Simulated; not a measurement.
# NaH2+ (triplet): one geometry, many settings at scale of all distances = 1.284

What do other methods and options give for NaH2+ (triplet) at this geometry, and how long do they take?

Method: the settings change from run to run; program: unnamed code, Gaussian basis.

21 further runs of the same task are left out: 21 that didn't finish. Runs told in other sessions of the task aren't counted.

## Step 1: The system

The geometry derives from a PBE0/def2-TZVP stationary point (not a proven minimum). All distances are scaled together.

3 atoms, charge 1, spin multiplicity 3.

Atoms are counted from 1 here; the program's logs count them from 0.

No contacts short enough for the rule that draws bonds.

## Step 2: CCSDT on ROHF/aug-cc-pVDZ

Input file in.yaml:

```yaml
crystal:
  periodic: [false, false, false]
  atoms:
    - {symbol: Na, position_ang: [0.000000, 0.000000, 0.000000]}
    - {symbol: H, position_ang: [0.000000, 0.000000, -3.373582]}
    - {symbol: H, position_ang: [0.000000, 0.000000, 3.373582]}
basis:
  gaussian: {orbitals: aug-cc-pVDZ}
total_charge: 1
magnetization: {spin_polarized: false, initial_magnetization: 2}
correlation: {method: ccsdt, electrons: outside_noble_gas}
```

The run is started by

```sh
dft run in.yaml --threads 1 --pin off --events-out ev --progress --plain --max-ram 2393MiB
```

What it wrote:

```text
Functional definition: HF
  name "HF"
  cite "Fock, Z. Phys. 61, 126 (1930) doi:10.1007/BF01340294"
  parent pbe
  exchange = exact_x
  correlation = 0
748 factors; integrals over basis functions are off by at most 1.5e-7 eV
mean field evaluation 1: about -4425.9983 eV, gradient 5.2e0 eV
mean field evaluation 2: about -4425.9985 eV, gradient 5.2e0 eV
mean field evaluation 4: about -4426.5324 eV, gradient 8.0e-1 eV
mean field evaluation 8: about -4426.5473 eV, gradient 1.1e-3 eV
mean field evaluation 16: about -4426.5473 eV, gradient 3.0e-6 eV
mean field -4426.54733556 eV, -162.6726141603 hartree, gradient 3.0e-6 eV, S^2 2.000000; 0 other end points of the search recorded, 0 dependent functions left out
5 core orbitals not correlated: weight in the atoms' cores, before any rotation towards them, 1.000 or more for the frozen orbitals, at most 0.000 for the correlated occupied ones
reference -4426.54733556 eV, -162.6726141603 hartree; 2, 0 occupied and 38, 40 virtual orbitals, 748 factors
second order -0.00004039 eV of doubles, -0.00000000 eV of singles
cycle   1  -0.00005751 eV  change   -1.7e-5 eV  update   4.4e-4
cycle   2  -0.00007043 eV  change   -1.3e-5 eV  update   1.9e-4
cycle   3  -0.00007050 eV  change   -7.1e-8 eV  update   8.7e-6
cycle   4  -0.00007050 eV  change  -1.6e-10 eV  update   9.8e-7
cycle   5  -0.00007050 eV  change   2.9e-10 eV  update   1.2e-7
Total energy: -4426.54740606 eV, -162.6726167511 hartree
```

Wall time 0.72 s (1 thread of INTEL XEON PLATINUM 8581C at 2.10GHz, shared host).

From the report: correlation -0.0001 eV; T1 0.000; largest double amplitude 0.00.

## Step 3: CISDTQ/aug-cc-pVDZ

Changes to in.yaml since step 2:

```diff
@@ -7,5 +7,7 @@
 basis:
-  gaussian: {orbitals: aug-cc-pVDZ}
+  gaussian: {orbitals: aug-cc-pVDZ, fitting: {mean_field: def2-universal-jkfit}}
 total_charge: 1
 magnetization: {spin_polarized: false, initial_magnetization: 2}
-correlation: {method: ccsdt, electrons: outside_noble_gas}
+correlation: {active_space: {ras: {orbitals: [0, 2, 38], electrons: 2, max_holes: 4, max_particles: 4}, fixed_orbitals: true}}
+scf: {lower_state_search: off}
+output: {forces: true}
```

Same command.

What it wrote, cut to the lines that bear on the results:

```text
Functional definition: HF
  name "HF"
  cite "Fock, Z. Phys. 61, 126 (1930) doi:10.1007/BF01340294"
  parent pbe
[...]
148 factors; integrals over basis functions are off by at most 6.8e-1 eV
[...]
mean field -4426.54741799 eV, -162.6726171897 hartree, gradient 2.9e-6 eV, S^2 2.000000; 0 other end points of the search recorded, 0 dependent functions left out
reference -4426.54741799 eV, -162.6726171897 hartree; 7, 5 occupied and 38, 40 virtual orbitals, 148 factors
state -4426.54749028 eV, -162.6726198460 hartree
[...]
Total energy: -4426.54749028 eV, -162.6726198460 hartree
Atom 0 at     0.000000     0.000000     0.000000 Å, force    -0.000000     0.000000    -0.000000 eV/Å
Atom 1 at     0.000000     0.000000    -3.373582 Å, force     0.000000    -0.000000     0.037412 eV/Å
Atom 2 at     0.000000     0.000000     3.373582 Å, force     0.000000    -0.000000    -0.037412 eV/Å
Dipole moment:    -0.000000     0.000000    -0.000000 e Å
Checks for a lower state left out: starts, cluster_reference, orbital_swaps, neighbouring_geometries, increment
```

It took 0.48 s on 1 thread of INTEL XEON PLATINUM 8581C at 2.10GHz, shared host.

From the report: 272 determinants.

## Step 4: MRCISD+Q(2,4)/def2-TZVP

Input file in.yaml:

```yaml
crystal:
  periodic: [false, false, false]
  atoms:
    - {symbol: Na, position_ang: [0.000000, 0.000000, 0.000000]}
    - {symbol: H, position_ang: [0.000000, 0.000000, -3.373582]}
    - {symbol: H, position_ang: [0.000000, 0.000000, 3.373582]}
basis:
  gaussian: {orbitals: def2-TZVP}
total_charge: 1
magnetization: {spin_polarized: false, initial_magnetization: 2}
correlation: {method: fic_mrcisd_q, electrons: outside_noble_gas, active_space: {window: {electrons: 2, orbitals: 4}, states: [{multiplicity: 3, weights: [1, 1]}]}}
```

Same command.

What it wrote, cut to the lines that bear on the results:

```text
Functional definition: HF
  name "HF"
  cite "Fock, Z. Phys. 61, 126 (1930) doi:10.1007/BF01340294"
  parent pbe
[...]
621 factors; integrals over basis functions are off by at most 2.0e-7 eV
[...]
mean field -4426.52074742 eV, -162.6716370643 hartree, gradient 8.9e-7 eV, S^2 2.000000; 0 other end points of the search recorded, 0 dependent functions left out
reference -4426.52074742 eV, -162.6716370643 hartree; 7, 5 occupied and 37, 39 virtual orbitals, 621 factors
state -4426.51893262 eV, -162.6715703714 hartree
state -4417.97011952 eV, -162.3574072848 hartree
contracted CI cycle   1: correlation 0.00000000 eV, 0.0000000000 hartree, residual 1.36e-1 eV
contracted CI cycle   2: correlation -0.00070307 eV, -0.0000258372 hartree, residual 2.18e-2 eV
contracted CI cycle   3: correlation -0.00071383 eV, -0.0000262329 hartree, residual 2.41e-3 eV
contracted CI cycle   4: correlation -0.00071398 eV, -0.0000262383 hartree, residual 2.91e-4 eV
state -4426.51893262 eV, -162.6715703714 hartree; corrected -4426.51964662 eV, -162.6715966106 hartree
contracted CI cycle   1: correlation 0.00000000 eV, 0.0000000000 hartree, residual 2.50e-1 eV
contracted CI cycle   2: correlation -0.00182947 eV, -0.0000672316 hartree, residual 3.51e-2 eV
contracted CI cycle   3: correlation -0.00185843 eV, -0.0000682960 hartree, residual 6.71e-3 eV
contracted CI cycle   4: correlation -0.00185968 eV, -0.0000683420 hartree, residual 1.28e-3 eV
contracted CI cycle   5: correlation -0.00185973 eV, -0.0000683437 hartree, residual 1.57e-4 eV
state -4417.97011952 eV, -162.3574072848 hartree; corrected -4417.97197939 eV, -162.3574756335 hartree
Total energy: -4422.24581301 eV, -162.5145361221 hartree
```

It took 1.1 s on 1 thread of INTEL XEON PLATINUM 8581C at 2.10GHz, shared host.

From the report: 8 determinants; active occupations (of the averaged states) 0.92, 0.58, 0.42, 0.08.

## Step 5: CISD/cc-pVDZ

Input file in.yaml:

```yaml
crystal:
  periodic: [false, false, false]
  atoms:
    - {symbol: Na, position_ang: [0.000000, 0.000000, 0.000000]}
    - {symbol: H, position_ang: [0.000000, 0.000000, -3.373582]}
    - {symbol: H, position_ang: [0.000000, 0.000000, 3.373582]}
basis:
  gaussian: {orbitals: cc-pVDZ, fitting: {mean_field: def2-universal-jkfit}}
total_charge: 1
magnetization: {spin_polarized: false, initial_magnetization: 2}
correlation: {active_space: {ras: {orbitals: [5, 2, 21], electrons: 12, max_holes: 2, max_particles: 2}, fixed_orbitals: true}}
scf: {lower_state_search: full}
```

Same command.

What it wrote:

```text
Functional definition: HF
  name "HF"
  cite "Fock, Z. Phys. 61, 126 (1930) doi:10.1007/BF01340294"
  parent pbe
  exchange = exact_x
  correlation = 0
148 factors; integrals over basis functions are off by at most 6.8e-1 eV
mean field evaluation 1: about -4426.0606 eV, gradient 5.0e0 eV
mean field evaluation 2: about -4426.4820 eV, gradient 1.6e0 eV
mean field evaluation 4: about -4426.5185 eV, gradient 1.6e-1 eV
mean field evaluation 8: about -4425.5094 eV, gradient 7.2e0 eV
mean field -4426.51907001 eV, -162.6715754204 hartree, gradient 1.6e-6 eV, S^2 2.000000; 1 other end points of the search recorded, 0 dependent functions left out
reference -4426.51907001 eV, -162.6715754204 hartree; 7, 5 occupied and 21, 23 virtual orbitals, 148 factors
state -4426.54218605 eV, -162.6724249192 hartree
Total energy: -4426.54218605 eV, -162.6724249192 hartree
```

Wall time 1.3 s (1 thread of INTEL XEON PLATINUM 8581C at 2.10GHz, shared host).

From the report: 13,848 determinants.

## Step 6: MRCISD+Q(relaxed)(2,8)/6-31++G**

Input file in.yaml:

```yaml
crystal:
  periodic: [false, false, false]
  atoms:
    - {symbol: Na, position_ang: [0.000000, 0.000000, 0.000000]}
    - {symbol: H, position_ang: [0.000000, 0.000000, -3.373582]}
    - {symbol: H, position_ang: [0.000000, 0.000000, 3.373582]}
basis:
  gaussian: {orbitals: "6-31++G**"}
total_charge: 1
magnetization: {spin_polarized: false, initial_magnetization: 2}
correlation: {method: fic_mrcisd_q_relaxed, electrons: outside_noble_gas, active_space: {window: {electrons: 2, orbitals: 8}}}
```

Same command.

What it wrote, cut to the lines that bear on the results:

```text
Functional definition: HF
  name "HF"
  cite "Fock, Z. Phys. 61, 126 (1930) doi:10.1007/BF01340294"
  parent pbe
[...]
301 factors; integrals over basis functions are off by at most 5.8e-4 eV
[...]
mean field -4426.16264409 eV, -162.6584770096 hartree, gradient 2.1e-7 eV, S^2 2.000000; 0 other end points of the search recorded, 0 dependent functions left out
reference -4426.16264409 eV, -162.6584770096 hartree; 7, 5 occupied and 28, 30 virtual orbitals, 301 factors
state -4426.16266929 eV, -162.6584779355 hartree
contracted CI cycle   1: correlation -0.00000000 eV, -0.0000000000 hartree, residual 8.09e-3 eV
contracted CI cycle   2: correlation -0.00000106 eV, -0.0000000389 hartree, residual 7.42e-4 eV
contracted CI cycle   3: correlation -0.00000107 eV, -0.0000000393 hartree, residual 1.55e-4 eV
state -4426.16266929 eV, -162.6584779355 hartree; corrected -4426.16267036 eV, -162.6584779748 hartree
state -4426.16266846 eV, -162.6584779050 hartree
contracted CI cycle   1: correlation 0.00000000 eV, 0.0000000000 hartree, residual 1.06e-2 eV
contracted CI cycle   2: correlation -0.00000189 eV, -0.0000000693 hartree, residual 8.89e-4 eV
contracted CI cycle   3: correlation -0.00000190 eV, -0.0000000698 hartree, residual 1.34e-4 eV
state -4426.16266846 eV, -162.6584779050 hartree; corrected -4426.16267036 eV, -162.6584779748 hartree
state -4426.16266846 eV, -162.6584779050 hartree; corrected -4426.16267036 eV, -162.6584779748 hartree
WARN: 6 active orbitals are nearly empty or full. The corrections depend on them more than the energy does, and are more stable in an active space without them
WARN: the results are in doubt because another end's mean lies 0.000 eV lower, and its corrected mean 0.000 eV higher
Total energy: -4426.16267036 eV, -162.6584779748 hartree
In doubt: another end's mean lies 0.000 eV lower, and its corrected mean 0.000 eV higher
```

Run time: 4.1 s. Hardware: 1 thread of INTEL XEON PLATINUM 8581C at 2.10GHz, shared host.

From the report: 18 determinants; active occupations 1.00, 1.00, 0.00, 0.00, 0.00, 0.00, 0.00, 0.00. The program marks this result as in doubt; its last lines say why.

## Step 7: BCCD(T)/6-31G*

Input file in.yaml:

```yaml
crystal:
  periodic: [false, false, false]
  atoms:
    - {symbol: Na, position_ang: [0.000000, 0.000000, 0.000000]}
    - {symbol: H, position_ang: [0.000000, 0.000000, -3.373582]}
    - {symbol: H, position_ang: [0.000000, 0.000000, 3.373582]}
basis:
  gaussian: {orbitals: "6-31G*"}
total_charge: 1
magnetization: {spin_polarized: true, initial_magnetization: 2}
hamiltonian: {xc: {name: r2SCAN}}
correlation: {method: bccd_t, electrons: outside_noble_gas}
accuracy: high
scf: {omitted_lower_state_checks: [cluster_reference]}
output: {forces: true}
```

Same command.

What it wrote, cut to the lines that bear on the results:

```text
Functional definition: r2SCAN
  name "r2SCAN"
  cite "Furness, Kaplan, Ning, Perdew & Sun, J. Phys. Chem. Lett. 11, 8208 (2020) doi:10.1021/acs.jpclett.0c02405"
  cite "Furness, Kaplan, Ning, Perdew & Sun, J. Phys. Chem. Lett. 11, 9248 (2020) doi:10.1021/acs.jpclett.0c03077"
  parent r2scan
[...]
382 factors; integrals over basis functions are off by at most 3.0e-9 eV
[...]
mean field -4436.67369413 eV, -163.0447509739 hartree, gradient 6.2e-8 eV, S^2 2.000000; 0 other end points of the search recorded, 0 dependent functions left out
5 core orbitals not correlated: weight in the atoms' cores, before any rotation towards them, 1.000 or more for the frozen orbitals, at most 0.000 for the correlated occupied ones
reference -4426.12702303 eV, -162.6571679599 hartree; 2, 0 occupied and 16, 18 virtual orbitals, 382 factors
second order -0.00002504 eV of doubles, -0.00996190 eV of singles
cycle   1  -0.01491610 eV  change   -4.9e-3 eV  update   8.7e-3
[...]
cycle  11  -0.01516607 eV  change  -2.3e-13 eV  update  4.1e-11
perturbative correction 0.00000000 eV, 0.0000000000 hartree
[...]
Total energy: -4426.14218910 eV, -162.6577253026 hartree
Atom 0 at     0.000000     0.000000     0.000000 Å, force    -0.000000    -0.000000    -0.000000 eV/Å
Atom 1 at     0.000000     0.000000    -3.373582 Å, force     0.000000     0.000000     0.028822 eV/Å
Atom 2 at     0.000000     0.000000     3.373582 Å, force     0.000000    -0.000000    -0.028822 eV/Å
Dipole moment:     0.000000    -0.000000    -0.000000 e Å
Checks for a lower state left out: cluster_reference
```

It took 4.2 s on 1 thread of INTEL XEON PLATINUM 8581C at 2.10GHz, shared host.

From the report: ⟨S²⟩ of the determinant 2.000 (pure triplet: 2.00); correlation -0.0152 eV; largest double amplitude 0.00.

## Step 8: The runs in one table

 † marks a result that the program doubts.

| level | correlated | functions | energy (eV) | time |
| --- | --- | --- | --- | --- |
| CCSDT on ROHF/aug-cc-pVDZ | outside noble gas | 45 | -4426.5474 | 0.72 s |
| CISDTQ/aug-cc-pVDZ | outside noble gas | 45 | -4426.5475 | 0.48 s |
| MRCISD+Q(2,4)/def2-TZVP (mean of several states) | outside noble gas | 44 | -4422.2458 | 1.1 s |
| CISD/cc-pVDZ | all | 28 | -4426.5422 | 1.3 s |
| MRCISD+Q(relaxed)(2,8)/6-31++G** † | outside noble gas | 35 | -4426.1627 | 4.1 s |
| BCCD(T)/6-31G* (on r2SCAN orbitals) | outside noble gas | 23 | -4426.1422 | 4.2 s |

## Step 9: Results

| quantity | value |
| --- | --- |
| runs | 6 |
| quickest | CISDTQ/aug-cc-pVDZ, 0.48 s |
| slowest | BCCD(T)/6-31G* (on r2SCAN orbitals), 4.2 s |

What this shows: Total energies in different bases, with other cores or another treatment of relativity can't be set against each other. BCCD(T)/6-31G* (on r2SCAN orbitals) took 9 times as long as CISDTQ/aug-cc-pVDZ; the jobs differ in more than the method.

Hardware used for the timed runs behind this: one thread of Intel Xeon Platinum 8581C. The machines were shared, and the program was a development build.
